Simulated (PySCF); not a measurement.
**SO2 (sulfur dioxide): SVWN5/STO-3G**

What is the vertical ionisation energy of SO2 (sulfur dioxide) at SVWN5/STO-3G? The job is set up through a Python script.

The calculation is run with PySCF 2.14.0.

14 further runs of the same task are left out: 7 that didn't finish, 7 set aside as unsound or not needed.

**Measured values to compare with.**

NIST CCCBDB quotes, for the gas: vertical ionisation energy 12.5 eV.

The results are compared with them further down.

## (1) The structure to begin with

SO2 has 3 atoms, charge 0, and is taken as a singlet. SMILES: `O=S=O`. The coordinates come from a PBE0-D4/def2-TZVP relaxation.

Bond lengths: O1–S2 1.431 Å, S2–O3 1.431 Å. Angles: O1–S2–O3 118.9°.

## (2) The energy at SVWN5/STO-3G

Contents of run.py:

```python
# O=S=O
from pyscf import gto, dft

mol = gto.Mole()
mol.atom = '''
O     -1.841387     1.220574    -0.868348
S      0.509319     0.675350     0.352982
O      1.332068    -1.895924     0.515366
'''
mol.basis = 'sto-3g'
mol.verbose = 3
mol.unit = 'bohr'
mol.max_memory = 1860
mol.build()

mf = dft.RKS(mol, xc='svwn')
mf.grids.level = 5
mf.conv_tol = 1e-10
mf.kernel()
if not mf.converged:
    mf = mf.newton().run(mf.mo_coeff, mf.mo_occ)

e_tot = mf.e_tot
print('E(%s) = %.9f' % ('SVWN5', e_tot))
```

The run is started by

```
OMP_NUM_THREADS=1 python run.py
```

What it wrote:

```text
converged SCF energy = -539.475263472935
E(SVWN5) = -539.475263473
```

Wall time 1 s (1 thread of AMD EPYC 9R45 (Zen 5), shared host); peak memory 0.14 GiB.

## (3) The doublet cation

Contents of calc.py:

```python
from pyscf import gto, dft

system = gto.M(
    atom='''
O     -1.841387     1.220574    -0.868348
S      0.509319     0.675350     0.352982
O      1.332068    -1.895924     0.515366
''',
    charge=1,
    unit='bohr',
    spin=1,
    verbose=4,
    basis='sto-3g',
    max_memory=1860,
)

myscf = dft.UKS(system)
myscf.xc = 'svwn'
myscf.grids.level = 5
myscf.conv_tol = 1e-10
myscf.kernel()
if not myscf.converged:
    myscf = myscf.newton().run(myscf.mo_coeff, myscf.mo_occ)

etot = myscf.e_tot
print(f'total energy: {etot:.8f} hartree')
```

The run is started by

```
OMP_NUM_THREADS=1 python calc.py
```

What it wrote:

```text
PySCF version 2.14.0

[INPUT] num. atoms = 3
[INPUT] num. electrons = 31
[INPUT] charge = 1
[INPUT] spin (= nelec alpha-beta = 2S) = 1
[INPUT] symmetry False subgroup None
[INPUT] Mole.unit = bohr
[INPUT] Symbol           X                Y                Z      unit          X                Y                Z       unit  Magmom
[INPUT]  1 O     -0.974420036884   0.645899945041  -0.459509972748 AA   -1.841387000000   1.220574000000  -0.868348000000 Bohr   0.0
[INPUT]  2 S      0.269520007889   0.357379829395   0.186790030265 AA    0.509319000000   0.675350000000   0.352982000000 Bohr   0.0
[INPUT]  3 O      0.704900028996  -1.003279774436   0.272719942483 AA    1.332068000000  -1.895924000000   0.515366000000 Bohr   0.0

nuclear repulsion = 108.393833135604
number of shells = 11
number of NR pGTOs = 57
number of NR cGTOs = 19
basis = sto-3g
ecp = {}

******** <class 'pyscf.dft.uks.UKS'> ********
method = UKS
initial guess = minao
damping factor = 0
level_shift factor = 0
DIIS = <class 'pyscf.scf.diis.CDIIS'>
diis_start_cycle = 1
diis_space = 8
diis_damp = 0
SCF conv_tol = 1e-10
SCF conv_tol_grad = None
SCF max_cycles = 50
direct_scf = True
direct_scf_tol = 1e-13
number electrons alpha = 16  beta = 15
XC library pyscf.dft.libxc version 7.0.0
    S. Lehtola, C. Steigemann, M. J.T. Oliveira, and M. A.L. Marques.,  SoftwareX 7, 1–5 (2018)
XC functionals = svwn
    P. A. M. Dirac.,  Math. Proc. Cambridge Philos. Soc. 26, 376 (1930)
    F. Bloch.,  Z. Phys. 57, 545 (1929)
    S. H. Vosko, L. Wilk, and M. Nusair.,  Can. J. Phys. 58, 1200 (1980)
radial grids:
    Treutler-Ahlrichs [JCP 102, 346 (1995); DOI:10.1063/1.469408] (M4) radial grids

becke partition: Becke, JCP 88, 2547 (1988); DOI:10.1063/1.454033
pruning grids: <function nwchem_prune>
grids dens level: 5
symmetrized grids: False
atomic radii adjust function: <function treutler_atomic_radii_adjust>
small_rho_cutoff = 0
Set gradient conv threshold to 1e-05
tot grids = 129008
init E= -540.246672328941
[... the frontier-level lines of each cycle are left out ...]

cycle= 1 E= -538.85006298133  delta_E=  1.4  |g|= 0.696  |ddm|= 2.22
cycle= 2 E= -538.382052747789  delta_E= 0.468  |g|= 0.949  |ddm|= 2.69
cycle= 3 E= -539.195646794574  delta_E= -0.814  |g|= 0.0631  |ddm|= 1.89
cycle= 4 E= -539.198416064082  delta_E= -0.00277  |g|= 0.00986  |ddm|= 0.0909
cycle= 5 E= -539.198481114206  delta_E= -6.51e-05  |g|= 0.00165  |ddm|= 0.0117
cycle= 6 E= -539.198480984083  delta_E= 1.3e-07  |g|= 0.00201  |ddm|= 0.00389
cycle= 7 E= -539.198483125158  delta_E= -2.14e-06  |g|= 0.00015  |ddm|= 0.0026
cycle= 8 E= -539.198483138166  delta_E= -1.3e-08  |g|= 1.88e-05  |ddm|= 0.000221
cycle= 9 E= -539.198483138425  delta_E= -2.59e-10  |g|= 1.45e-06  |ddm|= 2.72e-05
cycle= 10 E= -539.198483138428  delta_E= -2.39e-12  |g|= 5.14e-07  |ddm|= 3.72e-06
Extra cycle  E= -539.198483138427  delta_E= 3.41e-13  |g|= 1.1e-06  |ddm|= 2.15e-06
converged SCF energy = -539.198483138427  <S^2> = 0.75159731  2S+1 = 2.0015967
total energy: -539.19848314 hartree
```

Wall time 1.4 s (1 thread of AMD EPYC 9R45 (Zen 5), shared host); peak memory 0.14 GiB.

## (4) Results

Level: SVWN5/STO-3G.

| quantity | value |
| --- | --- |
| singlet SO2: total energy | -539.47526 Eh |
| singlet SO2: dipole moment | 1.22 D |
| singlet SO2: HOMO energy | -1.83 eV |
| singlet SO2: LUMO energy | 0.39 eV |
| singlet SO2: HOMO–LUMO gap | 2.22 eV |
| doublet cation: total energy | -539.19848 Eh |
| doublet cation: HOMO energy (highest over α and β) | -14.24 eV |
| doublet cation: LUMO energy (lowest over α and β) | -13.17 eV |
| doublet cation: ⟨S²⟩ | 0.752 |
| vertical ionisation energy (to the doublet cation) | 7.532 eV |

**Reading.** Removing an electron at fixed nuclei costs 7.53 eV (727 kJ/mol). The negative HOMO energy of the first species, 1.83 eV, lies 5.70 eV below that difference. The measured vertical value is 12.50 eV (NIST CCCBDB): this level is 4.97 eV (40 %) too low. In a minimal basis such a difference can be off by several eV, whatever the method.
